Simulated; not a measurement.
**H₃O₂ (doublet): correlated methods under varied settings at distance O1–H3 along a hydrogen transfer = 1.513 Å**

What do other methods and options give for H₃O₂ (doublet) at this geometry, and how long do they take?

The runs use an electronic-structure code, Gaussian basis; the settings change from run to run.

7 further runs of the same task are left out: 1 for a mislabelled method, 6 that didn't finish.

### 1 The geometry

The geometry derives from fragments relaxed apart (PBE0/def2-TZVP) and kept rigid, so it is no stationary point. A hydrogen atom is moved between rigid fragments.

5 atoms, charge 0, spin multiplicity 2.

Atoms are counted from 1 here; the program's logs count them from 0.

Bond lengths: O1–H2 0.960 Å, H3–O4 0.990 Å, O4–H5 0.973 Å. Angles: H3–O4–H5 105.0°.

### 2 CCSD(T) on ROHF/6-31++G**

in.yaml

```yaml
crystal:
  periodic: [false, false, false]
  atoms:
    - {symbol: O, position_ang: [-1.259099, 0.000385, 0.000000]}
    - {symbol: H, position_ang: [-1.508409, 0.926961, 0.000000]}
    - {symbol: H, position_ang: [0.253901, 0.000385, 0.000000]}
    - {symbol: O, position_ang: [1.243901, 0.000385, 0.000000]}
    - {symbol: H, position_ang: [1.495760, -0.939565, 0.000000]}
basis:
  gaussian: {orbitals: "6-31++G**", point_charges: [{charge: -1.00, position_ang: [5.116, -0.401, 0.224]}]}
magnetization: {spin_polarized: false, initial_magnetization: 1}
correlation: {method: ccsd_t, electrons: outside_noble_gas}
scf: {omitted_lower_state_checks: [cluster_reference]}
```

The run is started by

```bash
$ dft run in.yaml --threads 1 --pin off --events-out ev --progress --plain --max-ram 2393MiB
```

The log of the run, cut to the lines that bear on the results:

```text
Functional definition: HF
  name "HF"
  cite "Fock, Z. Phys. 61, 126 (1930) doi:10.1007/BF01340294"
  parent pbe
[...]
505 factors; integrals over basis functions are off by at most 1.3e-3 eV
[...]
mean field -4119.73216712 eV, -151.3973646868 hartree, gradient 2.9e-6 eV, S^2 0.750000; 5 other end points of the search recorded, 0 dependent functions left out
2 core orbitals not correlated: weight in the atoms' cores, before any rotation towards them, 1.000 or more for the frozen orbitals, at most 0.000 for the correlated occupied ones
reference -4119.73216712 eV, -151.3973646868 hartree; 8, 7 occupied and 46, 47 virtual orbitals, 505 factors
second order -9.73586060 eV of doubles, -0.07425085 eV of singles
cycle   1  -10.10916420 eV  change   -3.0e-1 eV  update   6.9e-2
[...]
cycle  13  -10.40186942 eV  change    1.9e-6 eV  update   1.4e-5
perturbative correction -0.18401655 eV, -0.0067624835 hartree
Total energy: -4130.31805308 eV, -151.7863888207 hartree
Checks for a lower state left out: cluster_reference
```

Wall time 1.9 s (1 thread of Intel Xeon 6975P-C, shared host).

From the report: correlation -10.5859 eV; T1 0.024; largest double amplitude 0.03.

### 3 BCCD on UHF/6-31G

in.yaml

```yaml
crystal:
  periodic: [false, false, false]
  atoms:
    - {symbol: O, position_ang: [-1.259099, 0.000385, 0.000000]}
    - {symbol: H, position_ang: [-1.508409, 0.926961, 0.000000]}
    - {symbol: H, position_ang: [0.253901, 0.000385, 0.000000]}
    - {symbol: O, position_ang: [1.243901, 0.000385, 0.000000]}
    - {symbol: H, position_ang: [1.495760, -0.939565, 0.000000]}
basis:
  gaussian: {orbitals: 6-31G}
magnetization: {spin_polarized: true, initial_magnetization: 1}
correlation: {method: bccd, electrons: outside_noble_gas}
```

Same command.

The log of the run, cut to the lines that bear on the results:

```text
Functional definition: HF
  name "HF"
  cite "Fock, Z. Phys. 61, 126 (1930) doi:10.1007/BF01340294"
  parent pbe
[...]
246 factors; integrals over basis functions are off by at most 3.5e-4 eV
[...]
mean field -4118.15420067 eV, -151.3393754895 hartree, gradient 2.4e-6 eV, S^2 0.754138; 8 other end points of the search recorded, 0 dependent functions left out
determinant -4118.15420067 eV, -151.3393754895 hartree, with singles and doubles -4124.50853323 eV, -151.5728929038 hartree
determinant -4118.04790063 eV, -151.3354690349 hartree, with singles and doubles -4124.49082745 eV, -151.5722422284 hartree
determinant -4118.15420067 eV, -151.3393754895 hartree, with singles and doubles -4124.50949625 eV, -151.5729282944 hartree
determinant -4118.04790063 eV, -151.3354690349 hartree, with singles and doubles -4124.49131054 eV, -151.5722599816 hartree
2 core orbitals not correlated: weight in the atoms' cores, before any rotation towards them, 1.000 or more for the frozen orbitals, at most 0.000 for the correlated occupied ones
reference -4118.15420067 eV, -151.3393754895 hartree; 8, 7 occupied and 14, 15 virtual orbitals, 246 factors
second order -5.93037718 eV of doubles, -0.00000000 eV of singles
cycle   1  -6.34640216 eV  change    8.9e-3 eV  update   3.7e-3
[...]
cycle   7  -6.34552795 eV  change    7.1e-6 eV  update   1.4e-5
Total energy: -4124.49972862 eV, -151.5725693405 hartree
```

Wall time 0.6 s (1 thread of Intel Xeon 6975P-C, shared host).

From the report: ⟨S²⟩ of the determinant 0.754 (pure doublet: 0.75); correlation -6.3455 eV; largest double amplitude 0.04.

### 4 CASSCF(5,5)/STO-3G

Changes to in.yaml since step 3:

```diff
@@ -9,4 +9,4 @@
 basis:
-  gaussian: {orbitals: 6-31G}
-magnetization: {spin_polarized: true, initial_magnetization: 1}
-correlation: {method: bccd, electrons: outside_noble_gas}
+  gaussian: {orbitals: STO-3G}
+magnetization: {spin_polarized: false, initial_magnetization: 1}
+correlation: {active_space: {window: {electrons: 5, orbitals: 5}}}
```

The command is unchanged.

The log of the run:

```text
Functional definition: HF
  name "HF"
  cite "Fock, Z. Phys. 61, 126 (1930) doi:10.1007/BF01340294"
  parent pbe
  exchange = exact_x
  correlation = 0
171 factors; integrals over basis functions are off by at most 1.4e-5 eV
mean field evaluation 1: about -4061.3836 eV, gradient 2.0e1 eV
mean field evaluation 2: about -4061.4432 eV, gradient 2.0e1 eV
mean field evaluation 4: about -4063.1606 eV, gradient 3.1e0 eV
mean field evaluation 8: about -4063.3093 eV, gradient 1.2e-1 eV
mean field evaluation 16: about -4063.2217 eV, gradient 1.0e0 eV
mean field evaluation 32: about -4063.3070 eV, gradient 1.2e-1 eV
mean field -4063.30933814 eV, -149.3238639666 hartree, gradient 2.7e-6 eV, S^2 0.750000; 4 other end points of the search recorded, 0 dependent functions left out
reference -4063.30933814 eV, -149.3238639666 hartree; 10, 9 occupied and 3, 4 virtual orbitals, 171 factors
state -4064.52559728 eV, -149.3685606655 hartree
Total energy: -4064.52559728 eV, -149.3685606655 hartree
```

Run time: 0.21 s. Hardware: 1 thread of Intel Xeon 6975P-C, shared host.

From the report: 100 determinants; active occupations 1.98, 1.97, 1.00, 0.03, 0.02.

### 5 BCCD on ROHF/cc-pVDZ

Changes to in.yaml since step 4:

```diff
@@ -9,4 +9,4 @@
 basis:
-  gaussian: {orbitals: STO-3G}
+  gaussian: {orbitals: cc-pVDZ}
 magnetization: {spin_polarized: false, initial_magnetization: 1}
-correlation: {active_space: {window: {electrons: 5, orbitals: 5}}}
+correlation: {method: bccd, electrons: outside_noble_gas}
```

Launched as before.

The log of the run, cut to the lines that bear on the results:

```text
Functional definition: HF
  name "HF"
  cite "Fock, Z. Phys. 61, 126 (1930) doi:10.1007/BF01340294"
  parent pbe
[...]
388 factors; integrals over basis functions are off by at most 1.5e-3 eV
[...]
mean field -4119.98477003 eV, -151.4066476727 hartree, gradient 7.2e-7 eV, S^2 0.750000; 8 other end points of the search recorded, 0 dependent functions left out
[...]
determinant -4119.98477003 eV, -151.4066476727 hartree, with singles and doubles -4130.42490163 eV, -151.7903154324 hartree
determinant -4119.84199390 eV, -151.4014007466 hartree, with singles and doubles -4130.36070525 eV, -151.7879562590 hartree
determinant -4116.67999197 eV, -151.2851993190 hartree, with singles and doubles -4127.17025156 eV, -151.6707092483 hartree
determinant -4116.57915941 eV, -151.2814937907 hartree, with singles and doubles -4128.41766688 eV, -151.7165509157 hartree
determinant -4119.98477003 eV, -151.4066476727 hartree, with singles and doubles -4130.42674385 eV, -151.7903831328 hartree
determinant -4119.84199390 eV, -151.4014007466 hartree, with singles and doubles -4130.36244381 eV, -151.7880201499 hartree
2 core orbitals not correlated: weight in the atoms' cores, before any rotation towards them, 1.000 or more for the frozen orbitals, at most 0.000 for the correlated occupied ones
reference -4119.98477003 eV, -151.4066476727 hartree; 8, 7 occupied and 33, 34 virtual orbitals, 388 factors
second order -9.73446779 eV of doubles, -0.07615158 eV of singles
cycle   1  -10.43366979 eV  change    8.3e-3 eV  update   3.0e-3
[...]
cycle   7  -10.43353472 eV  change    4.4e-6 eV  update   9.4e-6
Total energy: -4130.41830476 eV, -151.7900730017 hartree
```

It took 2.4 s on 1 thread of Intel Xeon 6975P-C, shared host.

From the report: correlation -10.4335 eV; largest double amplitude 0.03.

### 6 The runs in one table

Where basis and cores are those of an earlier UCCSDT(Q)/cc-pVDZ run (-4130.6123 eV), and the state is the same kind, the miss against it is given.

| level | correlated | functions | energy (eV) | from UCCSDT(Q) (meV) | time |
| --- | --- | --- | --- | --- | --- |
| CCSD(T) on ROHF/6-31++G** (beside a point charge) | outside noble gas | 56 | -4130.3181 |  | 1.9 s |
| BCCD on UHF/6-31G | outside noble gas | 24 | -4124.4997 |  | 0.6 s |
| CASSCF(5,5)/STO-3G |  | 13 | -4064.5256 |  | 0.21 s |
| BCCD on ROHF/cc-pVDZ | outside noble gas | 43 | -4130.4183 | 194.0 | 2.4 s |

### 7 Summary of results

| quantity | value |
| --- | --- |
| runs | 4 |
| quickest | CASSCF(5,5)/STO-3G, 0.21 s |
| slowest | BCCD on ROHF/cc-pVDZ, 2.4 s |

**Reading.** Total energies in different bases, with other cores or another treatment of relativity can't be set against each other. BCCD on ROHF/cc-pVDZ took 11 times as long as CASSCF(5,5)/STO-3G; the jobs differ in more than the method.
